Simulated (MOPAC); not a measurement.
Job for MOPAC: AM1 on CF, 2S+1 = 2, a spin state set in the input, which need not be the lowest, a point of a bond scan (R = 1.389 Å).

```
AM1 1SCF PRECISE CHARGE=0 UHF MS=0.5 THREADS=1
CF

C      0.00000000 1     0.00000000 1     0.00000000 1
F      0.00000000 1     0.00000000 1     1.38874500 1
```

It printed:

```
*******************************************************************************
 **                                                                           **
 **                              MOPAC v23.2.5                                **
 **                                                                           **
 *******************************************************************************
 ** MOPAC's Digital Object Identifier: https://doi.org/10.5281/zenodo.6511958 **
 **                                                                           **
 ** Please cite the open-source release paper for use of this MOPAC version:  **
 ** J. E. Moussa and J. J. P. Stewart (2026)                                  **
 ** MOPAC: An open-source semiempirical molecular orbital program             **
 ** J. Open Source Softw., 11(119), 8025, https://doi.org/10.21105/joss.08025 **
 *******************************************************************************

                              AM1 CALCULATION RESULTS

 *******************************************************************************
 *  AM1        - The AM1 Hamiltonian to be used
 *  UHF        - UNRESTRICTED HARTREE-FOCK CALCULATION
 *
 *
 *
 *                 CHARGE ON SYSTEM = 0
 *
 *
 *
 *  MS=        - IN MECI, MAGNETIC COMPONENT OF SPIN =  0.5
 *  PRECISE    - TIGHTER CRITERIA TO BE USED
 *  1SCF       - DO 1 SCF AND THEN STOP
 *  THREADS=1  - MULTI-THREADING NOT USED
 *  T=         - A TIME OF 172800.0 SECONDS REQUESTED
 *  DUMP=N     - RESTART FILE WRITTEN EVERY 7200.0 SECONDS REQUESTED
 *******************************************************************************
AM1 1SCF PRECISE CHARGE=0 UHF MS=0.5 THREADS=1
 CF

   ATOM   CHEMICAL          X               Y               Z
  NUMBER   SYMBOL      (ANGSTROMS)     (ANGSTROMS)     (ANGSTROMS)

     1       C          0.00000000  *   0.00000000  *   0.00000000  *
     2       F          0.00000000  *   0.00000000  *   1.38874500  *



          CARTESIAN COORDINATES

    NO.       ATOM           X           Y           Z

     1         C          0.0000      0.0000      0.0000
     2         F          0.0000      0.0000      1.3887

  C: (AM1): M.J.S. DEWAR ET AL, J. AM. CHEM. SOC. 107 3902-3909 (1985)
  F: (AM1): M.J.S. DEWAR AND E. G. ZOEBISCH, THEOCHEM, 180, 1 (1988).

           Empirical Formula: C F  =     2 atoms



      MOLECULAR POINT GROUP   :   C*v


          UHF CALCULATION, NO. OF ALPHA ELECTRONS =    6
                           NO. OF BETA  ELECTRONS =    5

 -------------------------------------------------------------------------------
 AM1 1SCF PRECISE CHARGE=0 UHF MS=0.5 THREADS=1
 CF



     1SCF WAS SPECIFIED, SO BFGS WAS NOT USED
     SCF FIELD WAS ACHIEVED


                              AM1 CALCULATION
                                                       MOPAC v23.2.5 Linux




          FINAL HEAT OF FORMATION =         48.28276 KCAL/MOL =     202.01506 KJ/MOL


          COSMO AREA              =         60.26 SQUARE ANGSTROMS
          COSMO VOLUME            =         42.42 CUBIC ANGSTROMS

          IONIZATION POTENTIAL    =          9.608200 EV
          ALPHA SOMO LUMO (EV)    =         -9.608 -0.598
          BETA  SOMO LUMO (EV)    =        -13.569 -0.006
          NO. OF ALPHA ELECTRONS  =          6
          NO. OF BETA  ELECTRONS  =          5
          MOLECULAR WEIGHT        =         31.0094         POINT GROUP:  C*v

          MOLECULAR DIMENSIONS (Angstroms)

            Atom       Atom       Distance
            F     2    C     1     1.38875
            F     2    C     1     0.00000
            C     1    F     2     0.00000


          SCF CALCULATIONS        =          1





   ATOM   CHEMICAL          X               Y               Z
  NUMBER   SYMBOL      (ANGSTROMS)     (ANGSTROMS)     (ANGSTROMS)

     1       C          0.00000000  *   0.00000000  *   0.00000000  *
     2       F          0.00000000  *   0.00000000  *   1.38874500  *

                             CARTESIAN COORDINATES

   1    C        0.000000000     0.000000000     0.000000000
   2    F        0.000000000     0.000000000     1.388745000


           Empirical Formula: C F  =     2 atoms



      MOLECULAR POINT GROUP   :   C*v


          ALPHA EIGENVALUES
 -49.59184 -23.72325 -16.70998 -16.07621 -14.46726  -9.60820  -0.59763   3.49684


           BETA EIGENVALUES
 -49.30898 -22.40213 -16.08864 -15.89203 -13.56915  -0.00576   1.06042   4.10712


              NET ATOMIC CHARGES AND DIPOLE CONTRIBUTIONS

  ATOM NO.   TYPE          CHARGE      No. of ELECS.   s-Pop       p-Pop
    1          C           0.132047        3.8680     1.91388     1.95407
    2          F          -0.132047        7.1320     1.92281     5.20923
 DIPOLE           X         Y         Z       TOTAL
 POINT-CHG.     0.000     0.000    -0.881     0.881
 HYBRID         0.000     0.000     0.970     0.970
 SUM            0.000     0.000     0.089     0.089


          ATOMIC ORBITAL ELECTRON POPULATIONS

     Atom    s        px        py        pz
    1  C   1.91388   1.06873   0.18573   0.69962
    2  F   1.92281   1.93127   1.81427   1.46369


                    (SZ)    =    0.500000
                    (S**2)  =    0.751609


          ATOMIC ORBITAL SPIN POPULATIONS

    Atom   Total    s     px     py     pz
         Atomic
    1  C  0.9580  0.011  0.931  0.015  0.000
    2  F  0.0420  0.002  0.069 -0.015 -0.014

 **********************
 *                    *
 * JOB ENDED NORMALLY *
 *                    *
 **********************




 == MOPAC DONE ==
```

The run finished.

Cost: roughly 0.020 core-seconds.
